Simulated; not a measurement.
**LaAlO₃: computed property card**

LaAlO3 (cubic perovskite, Pm-3m), a = b = c = 3.772 Å, α = β = γ = 90.00°.

Space group Pm-3m (No. 221), cubic perovskite; conventional cell a = 3.772 Å, b = 3.772 Å, c = 3.772 Å, α = 90.00°, β = 90.00°, γ = 90.00°.

Method: DFT-PBEsol with PAW potentials. Geometry: relaxed at this level of theory. Other levels are named where they apply.

### Cell and energy

```json
{
  "volume_per_atom": "10.73 Å³",
  "density": "6.62 g/cm³",
  "Formation energy from the elements (no fitted shifts)": "-3.35 eV/atom"
}
```

### Electronic structure

```json
{
  "band_gap": "3.45 eV (indirect)",
  "valence_band_maximum": "at R",
  "conduction_band_minimum": "at Γ",
  "smallest_direct_gap_on_the_standard_path": "3.54 eV",
  "Electron effective mass, band 1 of 2 at the edge": "0.65 along [100], 0.59 along [110], 0.53 along [111] (mₑ)",
  "Electron effective mass, band 2 of 2 at the edge": "0.45 along [100], 0.49 along [110], 0.53 along [111] (mₑ)",
  "Electron effective mass with spin–orbit coupling, band 1 of 2 at the edge": "0.65 along [100], 0.58 along [110], 0.54 along [111] (mₑ)",
  "Electron effective mass with spin–orbit coupling, band 2 of 2 at the edge": "0.45 along [100], 0.49 along [110], 0.52 along [111] (mₑ)",
  "HSE06 gap on the PBEsol cell": "4.89 eV",
  "Gap with spin–orbit coupling": "3.44 eV"
}
```

### Mechanics

```json
{
  "Bulk modulus (Birch–Murnaghan fit)": "2070 kbar",
  "Pressure derivative B′": "4.3",
  "Elastic constants (relaxed ions, GPa)": "C11 = 360, C12 = 131, C44 = 159",
  "mechanical_stability": "stable (all eigenvalues of C positive)",
  "hill_bulk_and_shear_moduli": "208 and 140 GPa",
  "Young's modulus": "342 GPa",
  "Poisson's ratio": "0.23",
  "debye_temperature_from_the_elastic_constants": "686 K"
}
```

### Dielectric response

```json
{
  "Electronic dielectric constant ε∞ (DFPT)": "4.87",
  "Static dielectric constant ε0 (ions relaxed, cell fixed)": "34.9",
  "Born charges (a third of the trace)": "La +4.49, Al +2.90, O -2.46 e"
}
```

### Phonons

```json
{
 "Highest zone-centre frequency (without LO–TO term)": "20.20 THz",
 "zone_centre_stability": "no imaginary mode at Γ",
 "dynamical_stability_on_the_path": "unstable, down to 100i cm⁻¹"
}
```

Measured values beside these (the calculation is for a static lattice, so differences also hold thermal and zero-point effects unless the basis says static lattice):

```tsv
quantity	measured	PBEsol	basis and source
a (Å)	3.810	3.772	high temperature; as given in Fedwa El-Mellouhi, Edward N. Brothers, Melissa J. Lucero et al., Physical Review B (2013), arXiv:1211.6371
```

This is a known high-temperature phase of the composition, computed here at zero pressure and temperature. Symmetry was held in the PBEsol relaxation. The references are the lowest solids computed at this level, not always the standard phases (solids in place of the gases). Scalar-relativistic: spin–orbit coupling is off unless named, which matters more the heavier the elements.

Potentials: the earlier of the program's two PAW sets. The files were generated under PBE; for other functionals the program regenerates the frozen cores, and for LDA and PBEsol the local potential too.
